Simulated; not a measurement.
# SiH₂ (singlet): one geometry, many settings at distance Si1–H2 = 2.789 Å

Aim: run SiH₂ (singlet) at one geometry under a spread of methods and options, and see what each costs and gives.

Method: the settings change from run to run; program: unnamed code, Gaussian basis.

15 further runs of the same task are left out: 2 for a mislabelled method, 8 that didn't finish, 5 set aside as unsound or not needed.

### 1 What is computed

The geometry derives from a PBE0/def2-TZVP stationary point (not a proven minimum). One bond is set to the value named and the two fragments are kept rigid.

3 atoms, charge 0, spin multiplicity 1.

Atoms are counted from 1 here; the program's logs count them from 0.

Bond lengths: Si1–H3 1.526 Å.

Geometry (Å):

```xyz
3
H2Si
Si    0.00000   -0.10108    0.03023
H     0.00000    1.85018   -1.96254
H     0.00000    0.96623    1.12024
```

### 2 MRCISD+Q(relaxed)(4,6)/cc-pVDZ

The input, in.yaml:

```yaml
crystal:
  periodic: [false, false, false]
  atoms:
    - {symbol: Si, position_ang: [0.000000, -0.101076, 0.030229]}
    - {symbol: H, position_ang: [0.000000, 1.850178, -1.962540]}
    - {symbol: H, position_ang: [0.000000, 0.966228, 1.120241]}
basis:
  gaussian: {orbitals: cc-pVDZ}
correlation: {method: fic_mrcisd_q_relaxed, electrons: all, active_space: {window: {electrons: 4, orbitals: 6}}}
```

On the command line:

```console
$ dft run in.yaml --threads 1 --pin off --events-out ev --progress --plain --max-ram 2393MiB
```

Output:

```text
Functional definition: HF
  name "HF"
  cite "Fock, Z. Phys. 61, 126 (1930) doi:10.1007/BF01340294"
  parent pbe
  exchange = exact_x
  correlation = 0
273 factors; integrals over basis functions are off by at most 1.0e-3 eV
mean field evaluation 1: about -7887.3956 eV, gradient 1.2e1 eV
mean field evaluation 2: about -7887.3964 eV, gradient 1.2e1 eV
mean field evaluation 4: about -7888.4384 eV, gradient 9.8e-1 eV
mean field evaluation 8: about -7888.4488 eV, gradient 1.0e-3 eV
mean field -7888.44877048 eV, -289.8951453326 hartree, gradient 1.2e-6 eV, S^2 0.000000; 0 other end points of the search recorded, 0 dependent functions left out; unrestricted orbitals would lower it
reference -7888.44877048 eV, -289.8951453326 hartree; 8, 8 occupied and 20, 20 virtual orbitals, 273 factors
state -7890.83438460 eV, -289.9828150344 hartree
contracted CI cycle   1: correlation 0.00000000 eV, 0.0000000000 hartree, residual 1.08e1 eV
contracted CI cycle   2: correlation -1.67893783 eV, -0.0616998271 hartree, residual 2.40e0 eV
contracted CI cycle   3: correlation -1.76710973 eV, -0.0649400847 hartree, residual 7.65e-1 eV
contracted CI cycle   4: correlation -1.77986882 eV, -0.0654089727 hartree, residual 4.60e-1 eV
contracted CI cycle   5: correlation -1.78420526 eV, -0.0655683338 hartree, residual 1.80e-1 eV
contracted CI cycle   6: correlation -1.78494780 eV, -0.0655956219 hartree, residual 9.01e-2 eV
contracted CI cycle   7: correlation -1.78511917 eV, -0.0656019196 hartree, residual 3.87e-2 eV
contracted CI cycle   8: correlation -1.78515657 eV, -0.0656032941 hartree, residual 1.95e-2 eV
contracted CI cycle   9: correlation -1.78516716 eV, -0.0656036831 hartree, residual 1.04e-2 eV
contracted CI cycle  10: correlation -1.78517002 eV, -0.0656037881 hartree, residual 5.97e-3 eV
contracted CI cycle  11: correlation -1.78517095 eV, -0.0656038222 hartree, residual 3.05e-3 eV
contracted CI cycle  12: correlation -1.78517116 eV, -0.0656038302 hartree, residual 1.40e-3 eV
state -7890.83438460 eV, -289.9828150344 hartree; corrected -7892.69822301 eV, -290.0513098327 hartree
Total energy: -7892.69822301 eV, -290.0513098327 hartree
```

It took 1.3 s on 1 thread of Arm Neoverse V1, shared host.

From the report: 125 determinants; active occupations 1.92, 1.69, 0.31, 0.06, 0.02, 0.01.

### 3 MRCISD+Q(4,3)/cc-pVDZ

in.yaml: that of step 2 with these lines changed.

```diff
@@ -8,2 +8,2 @@
   gaussian: {orbitals: cc-pVDZ}
-correlation: {method: fic_mrcisd_q_relaxed, electrons: all, active_space: {window: {electrons: 4, orbitals: 6}}}
+correlation: {method: fic_mrcisd_q, electrons: outside_noble_gas, active_space: {window: {electrons: 4, orbitals: 3}}}
```

The command is unchanged.

Output:

```text
Functional definition: HF
  name "HF"
  cite "Fock, Z. Phys. 61, 126 (1930) doi:10.1007/BF01340294"
  parent pbe
  exchange = exact_x
  correlation = 0
273 factors; integrals over basis functions are off by at most 1.0e-3 eV
mean field evaluation 1: about -7887.3956 eV, gradient 1.2e1 eV
mean field evaluation 2: about -7887.3964 eV, gradient 1.2e1 eV
mean field evaluation 4: about -7888.4384 eV, gradient 9.8e-1 eV
mean field evaluation 8: about -7888.4488 eV, gradient 1.0e-3 eV
mean field -7888.44877048 eV, -289.8951453326 hartree, gradient 1.2e-6 eV, S^2 0.000000; 0 other end points of the search recorded, 0 dependent functions left out; unrestricted orbitals would lower it
reference -7888.44877048 eV, -289.8951453326 hartree; 8, 8 occupied and 20, 20 virtual orbitals, 273 factors
state -7889.91234098 eV, -289.9489305563 hartree
contracted CI cycle   1: correlation 0.00000000 eV, 0.0000000000 hartree, residual 1.03e1 eV
contracted CI cycle   2: correlation -2.29685016 eV, -0.0844076865 hartree, residual 2.25e0 eV
contracted CI cycle   3: correlation -2.44226686 eV, -0.0897516518 hartree, residual 8.58e-1 eV
contracted CI cycle   4: correlation -2.46445444 eV, -0.0905670303 hartree, residual 4.14e-1 eV
contracted CI cycle   5: correlation -2.46878554 eV, -0.0907261953 hartree, residual 2.10e-1 eV
contracted CI cycle   6: correlation -2.46986599 eV, -0.0907659009 hartree, residual 9.73e-2 eV
contracted CI cycle   7: correlation -2.47012931 eV, -0.0907755777 hartree, residual 4.23e-2 eV
contracted CI cycle   8: correlation -2.47017677 eV, -0.0907773221 hartree, residual 1.89e-2 eV
contracted CI cycle   9: correlation -2.47018610 eV, -0.0907776649 hartree, residual 8.50e-3 eV
contracted CI cycle  10: correlation -2.47018861 eV, -0.0907777572 hartree, residual 5.05e-3 eV
contracted CI cycle  11: correlation -2.47018950 eV, -0.0907777896 hartree, residual 2.85e-3 eV
contracted CI cycle  12: correlation -2.47018971 eV, -0.0907777974 hartree, residual 1.10e-3 eV
state -7889.91234098 eV, -289.9489305563 hartree; corrected -7892.57140442 eV, -290.0466493354 hartree
state -7888.97265441 eV, -289.9143977119 hartree
contracted CI cycle   1: correlation 0.00000000 eV, 0.0000000000 hartree, residual 1.08e1 eV
contracted CI cycle   2: correlation -2.73667285 eV, -0.1005708724 hartree, residual 2.89e0 eV
contracted CI cycle   3: correlation -3.05627763 eV, -0.1123161314 hartree, residual 1.41e0 eV
contracted CI cycle   4: correlation -3.12264332 eV, -0.1147550254 hartree, residual 6.02e-1 eV
contracted CI cycle   5: correlation -3.13468093 eV, -0.1151973994 hartree, residual 2.52e-1 eV
contracted CI cycle   6: correlation -3.13649312 eV, -0.1152639960 hartree, residual 1.15e-1 eV
contracted CI cycle   7: correlation -3.13686943 eV, -0.1152778254 hartree, residual 5.76e-2 eV
contracted CI cycle   8: correlation -3.13697255 eV, -0.1152816149 hartree, residual 2.70e-2 eV
contracted CI cycle   9: correlation -3.13699582 eV, -0.1152824699 hartree, residual 1.22e-2 eV
contracted CI cycle  10: correlation -3.13699957 eV, -0.1152826079 hartree, residual 4.15e-3 eV
contracted CI cycle  11: correlation -3.13699998 eV, -0.1152826229 hartree, residual 1.37e-3 eV
contracted CI cycle  12: correlation -3.13700002 eV, -0.1152826245 hartree, residual 4.12e-4 eV
state -7888.97265441 eV, -289.9143977119 hartree; corrected -7892.69287921 eV, -290.0511134516 hartree
state -7888.97265441 eV, -289.9143977119 hartree; corrected -7892.69287921 eV, -290.0511134516 hartree
the orbitals are reached from a further start. From the first start the search ends at -7889.91233361 eV, -289.9489302854 hartree
WARN: 1 active orbitals are nearly empty or full. The corrections depend on them more than the energy does, and are more stable in an active space without them
WARN: the results are in doubt because another end's mean lies 0.940 eV lower, and its corrected mean 0.121 eV higher
Total energy: -7892.69287921 eV, -290.0511134516 hartree
In doubt: another end's mean lies 0.940 eV lower, and its corrected mean 0.121 eV higher
```

Wall time 0.66 s (1 thread of Arm Neoverse V1, shared host).

From the report: 5 determinants; active occupations 2.00, 1.93, 0.07. Mind the lines of doubt at the end of the log.

### 4 MRCISD+Q(relaxed)(4,6)/6-31G*

The input, in.yaml:

```yaml
crystal:
  periodic: [false, false, false]
  atoms:
    - {symbol: Si, position_ang: [0.000000, -0.101076, 0.030229]}
    - {symbol: H, position_ang: [0.000000, 1.850178, -1.962540]}
    - {symbol: H, position_ang: [0.000000, 0.966228, 1.120241]}
basis:
  gaussian: {orbitals: "6-31G*"}
correlation: {method: fic_mrcisd_q_relaxed, electrons: valence, active_space: {window: {electrons: 4, orbitals: 6}}}
scf: {lower_state_search: off}
```

Launched as before.

Output:

```text
Functional definition: HF
  name "HF"
  cite "Fock, Z. Phys. 61, 126 (1930) doi:10.1007/BF01340294"
  parent pbe
  exchange = exact_x
  correlation = 0
these checks for a lower state are left out or cut short: stability, starts, cluster_reference, orbital_swaps, neighbouring_geometries, increment
230 factors; integrals over basis functions are off by at most 7.2e-4 eV
mean field evaluation 1: about -7886.8309 eV, gradient 1.1e1 eV
mean field evaluation 2: about -7886.8315 eV, gradient 1.1e1 eV
mean field evaluation 4: about -7887.8327 eV, gradient 9.5e-1 eV
mean field evaluation 8: about -7887.8422 eV, gradient 8.9e-4 eV
mean field -7887.84221752 eV, -289.8728549225 hartree, gradient 1.4e-6 eV, S^2 0.000000; 0 other end points of the search recorded, 0 dependent functions left out
reference -7887.84221752 eV, -289.8728549225 hartree; 8, 8 occupied and 15, 15 virtual orbitals, 230 factors
state -7890.21067532 eV, -289.9598941410 hartree
contracted CI cycle   1: correlation 0.00000000 eV, 0.0000000000 hartree, residual 7.38e0 eV
contracted CI cycle   2: correlation -1.14109384 eV, -0.0419344252 hartree, residual 1.82e0 eV
contracted CI cycle   3: correlation -1.22845363 eV, -0.0451448381 hartree, residual 7.55e-1 eV
contracted CI cycle   4: correlation -1.24311439 eV, -0.0456836114 hartree, residual 4.00e-1 eV
contracted CI cycle   5: correlation -1.24736847 eV, -0.0458399459 hartree, residual 1.77e-1 eV
contracted CI cycle   6: correlation -1.24815301 eV, -0.0458687772 hartree, residual 8.31e-2 eV
contracted CI cycle   7: correlation -1.24832445 eV, -0.0458750772 hartree, residual 3.88e-2 eV
contracted CI cycle   8: correlation -1.24836509 eV, -0.0458765707 hartree, residual 1.83e-2 eV
contracted CI cycle   9: correlation -1.24837562 eV, -0.0458769578 hartree, residual 9.31e-3 eV
contracted CI cycle  10: correlation -1.24837843 eV, -0.0458770611 hartree, residual 5.11e-3 eV
contracted CI cycle  11: correlation -1.24837916 eV, -0.0458770880 hartree, residual 2.67e-3 eV
contracted CI cycle  12: correlation -1.24837938 eV, -0.0458770959 hartree, residual 1.37e-3 eV
contracted CI cycle  13: correlation -1.24837944 eV, -0.0458770982 hartree, residual 8.10e-4 eV
state -7890.21067532 eV, -289.9598941410 hartree; corrected -7891.50332523 eV, -290.0073981493 hartree
Total energy: -7891.50332523 eV, -290.0073981493 hartree
Checks for a lower state left out: stability, starts, cluster_reference, orbital_swaps, neighbouring_geometries, increment
```

Run time: 0.75 s. Hardware: 1 thread of Arm Neoverse V1, shared host.

From the report: 125 determinants; active occupations 1.93, 1.68, 0.32, 0.05, 0.01, 0.01.

### 5 NEVPT4(SD)(2,7)/cc-pVDZ

The input, in.yaml:

```yaml
crystal:
  periodic: [false, false, false]
  atoms:
    - {symbol: Si, position_ang: [0.000000, -0.101076, 0.030229]}
    - {symbol: H, position_ang: [0.000000, 1.850178, -1.962540]}
    - {symbol: H, position_ang: [0.000000, 0.966228, 1.120241]}
basis:
  gaussian: {orbitals: cc-pVDZ}
correlation: {method: fic_nevpt4_sd, electrons: outside_noble_gas, active_space: {window: {electrons: 2, orbitals: 7}, states: [{multiplicity: 1, weights: [0.5, 1, 0.5]}]}}
accuracy: high
```

The command is unchanged.

Output:

```text
Functional definition: HF
  name "HF"
  cite "Fock, Z. Phys. 61, 126 (1930) doi:10.1007/BF01340294"
  parent pbe
  exchange = exact_x
  correlation = 0
527 factors; integrals over basis functions are off by at most 3.0e-9 eV
mean field evaluation 1: about -7887.3945 eV, gradient 1.2e1 eV
mean field evaluation 2: about -7887.3947 eV, gradient 1.2e1 eV
mean field evaluation 4: about -7888.4387 eV, gradient 9.8e-1 eV
mean field evaluation 8: about -7888.4488 eV, gradient 2.3e-3 eV
mean field -7888.44876900 eV, -289.8951452780 hartree, gradient 3.9e-8 eV, S^2 0.000000; 0 other end points of the search recorded, 0 dependent functions left out; unrestricted orbitals would lower it
reference -7888.44876900 eV, -289.8951452780 hartree; 8, 8 occupied and 20, 20 virtual orbitals, 527 factors
state -7889.92418015 eV, -289.9493656380 hartree
state -7889.15914725 eV, -289.9212511974 hartree
state -7884.92584864 eV, -289.7656803428 hartree
state -7889.92418015 eV, -289.9493656380 hartree; corrected -7892.41986754 eV, -290.0410804576 hartree
state -7889.15914725 eV, -289.9212511974 hartree; corrected -7891.71242995 eV, -290.0150826059 hartree
state -7884.92584864 eV, -289.7656803428 hartree; corrected -7887.48923035 eV, -289.8598828833 hartree
Total energy: -7890.83348945 eV, -289.9827821382 hartree
```

It took 1.9 s on 1 thread of Arm Neoverse V1, shared host.

From the report: 29 determinants; active occupations (of the averaged states) 1.23, 0.50, 0.25, 0.02, 0.00, 0.00, 0.00.

### 6 CASCI(2,5)/cc-pVDZ

The input, in.yaml:

```yaml
crystal:
  periodic: [false, false, false]
  atoms:
    - {symbol: Si, position_ang: [0.000000, -0.101076, 0.030229]}
    - {symbol: H, position_ang: [0.000000, 1.850178, -1.962540]}
    - {symbol: H, position_ang: [0.000000, 0.966228, 1.120241]}
basis:
  gaussian: {orbitals: cc-pVDZ}
correlation: {active_space: {window: {electrons: 2, orbitals: 5}, fixed_orbitals: true, states: [{multiplicity: 1, weights: [1, 1]}, {multiplicity: 3, weights: [1]}]}}
```

Same command.

Output:

```text
Functional definition: HF
  name "HF"
  cite "Fock, Z. Phys. 61, 126 (1930) doi:10.1007/BF01340294"
  parent pbe
  exchange = exact_x
  correlation = 0
497 factors; integrals over basis functions are off by at most 1.4e-7 eV
mean field evaluation 1: about -7887.3955 eV, gradient 1.2e1 eV
mean field evaluation 2: about -7887.3964 eV, gradient 1.2e1 eV
mean field evaluation 4: about -7888.4384 eV, gradient 9.8e-1 eV
mean field evaluation 8: about -7888.4488 eV, gradient 1.1e-3 eV
mean field -7888.44876899 eV, -289.8951452777 hartree, gradient 1.3e-6 eV, S^2 0.000000; 0 other end points of the search recorded, 0 dependent functions left out
reference -7888.44876899 eV, -289.8951452777 hartree; 8, 8 occupied and 20, 20 virtual orbitals, 497 factors
state -7889.44041686 eV, -289.9315876649 hartree
state -7888.35644785 eV, -289.8917525385 hartree
state -7888.56430643 eV, -289.8993912003 hartree
Total energy: -7888.78705705 eV, -289.9075771346 hartree
```

Wall time 0.18 s (1 thread of Arm Neoverse V1, shared host).

From the report: 17 determinants; active occupations (of the averaged states) 1.18, 0.67, 0.15, 0.00, 0.00.

### 7 CISD/def2-SVPD

The input, in.yaml:

```yaml
crystal:
  periodic: [false, false, false]
  atoms:
    - {symbol: Si, position_ang: [0.000000, -0.101076, 0.030229]}
    - {symbol: H, position_ang: [0.000000, 1.850178, -1.962540]}
    - {symbol: H, position_ang: [0.000000, 0.966228, 1.120241]}
basis:
  gaussian: {orbitals: def2-SVPD}
correlation: {active_space: {ras: {orbitals: [8, 0, 32], electrons: 16, max_holes: 2, max_particles: 2}, fixed_orbitals: true}}
output: {forces: true}
```

The command is unchanged.

Output:

```text
Functional definition: HF
  name "HF"
  cite "Fock, Z. Phys. 61, 126 (1930) doi:10.1007/BF01340294"
  parent pbe
  exchange = exact_x
  correlation = 0
390 factors; integrals over basis functions are off by at most 8.4e-4 eV
mean field evaluation 1: about -7884.7716 eV, gradient 1.2e1 eV
mean field evaluation 2: about -7884.7715 eV, gradient 1.2e1 eV
mean field evaluation 4: about -7885.9057 eV, gradient 1.1e0 eV
mean field evaluation 8: about -7885.9188 eV, gradient 1.2e-3 eV
mean field evaluation 16: about -7880.1730 eV, gradient 1.0e-4 eV
mean field evaluation 32: about -7877.3094 eV, gradient 7.1e0 eV
mean field -7885.91880019 eV, -289.8021706391 hartree, gradient 1.6e-6 eV, S^2 0.000000; 4 other end points of the search recorded, 0 dependent functions left out
reference -7885.91880019 eV, -289.8021706391 hartree; 8, 8 occupied and 32, 32 virtual orbitals, 390 factors
state -7889.78942234 eV, -289.9444133798 hartree
the calculation of the forces begins
Total energy: -7889.78942234 eV, -289.9444133798 hartree
Atom 0 at     0.000000    -0.101076     0.030229 Å, force     0.000000     1.301695    -1.241911 eV/Å
Atom 1 at     0.000000     1.850178    -1.962540 Å, force     0.000000    -1.279991     1.359319 eV/Å
Atom 2 at     0.000000     0.966228     1.120241 Å, force    -0.000000    -0.021704    -0.117408 eV/Å
Dipole moment:     0.000000    -0.299956     0.357959 e Å
```

Wall time 2.5 s (1 thread of Arm Neoverse V1, shared host).

From the report: 50,361 determinants.

### 8 CCSDT(Q)/B on RHF/STO-3G

The input, in.yaml:

```yaml
crystal:
  periodic: [false, false, false]
  atoms:
    - {symbol: Si, position_ang: [0.000000, -0.101076, 0.030229]}
    - {symbol: H, position_ang: [0.000000, 1.850178, -1.962540]}
    - {symbol: H, position_ang: [0.000000, 0.966228, 1.120241]}
basis:
  gaussian: {orbitals: STO-3G, fitting: {mean_field: def2-universal-jkfit}}
magnetization: {spin_polarized: false}
correlation: {method: ccsdt_q_b, electrons: outside_noble_gas}
accuracy: high
```

Same command.

Output:

```text
Functional definition: HF
  name "HF"
  cite "Fock, Z. Phys. 61, 126 (1930) doi:10.1007/BF01340294"
  parent pbe
  exchange = exact_x
  correlation = 0
164 factors; integrals over basis functions are off by at most 7.6e-3 eV
mean field evaluation 1: about -7790.6960 eV, gradient 1.4e1 eV
mean field evaluation 2: about -7791.5396 eV, gradient 1.8e1 eV
mean field evaluation 4: about -7794.0920 eV, gradient 3.4e-1 eV
mean field evaluation 8: about -7790.6954 eV, gradient 1.4e1 eV
mean field evaluation 16: about -7789.1134 eV, gradient 3.4e-3 eV
mean field evaluation 32: about -7787.4502 eV, gradient 4.7e0 eV
mean field -7794.09388835 eV, -286.4276673703 hartree, gradient 8.1e-9 eV, S^2 0.000000; 5 other end points of the search recorded, 0 dependent functions left out; unrestricted orbitals would lower it
determinant -7794.09388835 eV, -286.4276673703 hartree, with singles and doubles -7798.16537485 eV, -286.5772917396 hartree
determinant -7789.11335331 eV, -286.2446360836 hartree, with singles and doubles -7793.94260440 eV, -286.4221077878 hartree
mean field evaluation 64: about -7791.5396 eV, gradient 1.3e1 eV
mean field evaluation 96: about -7796.6098 eV, gradient 1.9e0 eV
unrestricted determinant -7796.88108671 eV, -286.5300950207 hartree, S^2 0.9335
5 core orbitals not correlated: weight in the atoms' cores, before any rotation towards them, 1.000 or more for the frozen orbitals, at most 0.000 for the correlated occupied ones
reference -7794.09388835 eV, -286.4276673703 hartree; 3, 3 occupied and 3, 3 virtual orbitals, 164 factors
second order -2.29752649 eV of doubles, -0.00000000 eV of singles
cycle   1  -2.25275318 eV  change   -8.6e-1 eV  update   1.4e-1
cycle   2  -2.80790567 eV  change   -5.6e-1 eV  update   1.1e-1
cycle   3  -3.18412683 eV  change   -3.8e-1 eV  update   8.0e-2
cycle   4  -3.44445131 eV  change   -2.6e-1 eV  update   6.0e-2
cycle   5  -4.08711819 eV  change   -6.4e-1 eV  update   4.3e-2
cycle   6  -3.98627045 eV  change    1.0e-1 eV  update   6.4e-3
cycle   7  -4.01470658 eV  change   -2.8e-2 eV  update   5.9e-3
cycle   8  -4.05768187 eV  change   -4.3e-2 eV  update   3.1e-3
cycle   9  -4.04025539 eV  change    1.7e-2 eV  update   2.7e-3
cycle  10  -4.03515279 eV  change    5.1e-3 eV  update   3.6e-4
cycle  11  -4.03853922 eV  change   -3.4e-3 eV  update   4.7e-4
cycle  12  -4.03825599 eV  change    2.8e-4 eV  update   8.4e-5
cycle  13  -4.03899356 eV  change   -7.4e-4 eV  update   5.1e-5
cycle  14  -4.03870833 eV  change    2.9e-4 eV  update   3.6e-5
cycle  15  -4.03876030 eV  change   -5.2e-5 eV  update   6.7e-6
cycle  16  -4.03873353 eV  change    2.7e-5 eV  update   3.3e-6
cycle  17  -4.03873852 eV  change   -5.0e-6 eV  update   7.9e-7
cycle  18  -4.03873547 eV  change    3.0e-6 eV  update   3.3e-7
cycle  19  -4.03873677 eV  change   -1.3e-6 eV  update   2.0e-7
cycle  20  -4.03873615 eV  change    6.2e-7 eV  update   7.2e-8
cycle  21  -4.03873697 eV  change   -8.2e-7 eV  update   2.1e-7
cycle  22  -4.03873847 eV  change   -1.5e-6 eV  update   1.4e-7
cycle  23  -4.03873847 eV  change   3.9e-10 eV  update   1.0e-8
cycle  24  -4.03873847 eV  change   -4.5e-9 eV  update   6.5e-9
cycle  25  -4.03873845 eV  change    1.5e-8 eV  update   2.0e-9
cycle  26  -4.03873847 eV  change   -1.1e-8 eV  update   1.1e-9
cycle  27  -4.03873847 eV  change   -2.1e-9 eV  update  4.6e-10
cycle  28  -4.03873846 eV  change    3.3e-9 eV  update  3.4e-10
cycle  29  -4.03873846 eV  change   2.2e-10 eV  update  6.8e-11
perturbative correction 0.00606706 eV, 0.0002229605 hartree
WARN: these amplitudes may be one of several solutions (largest doubles amplitude 0.61, level shift 6.99 eV)
Total energy: -7798.12655975 eV, -286.5758653108 hartree
```

Run time: 0.45 s. Hardware: 1 thread of Arm Neoverse V1, shared host.

From the report: correlation -4.0327 eV; T1 0.072; largest double amplitude 0.61. The report flags that the cluster equations may have other roots.

(Continued in part 2 of 2.)
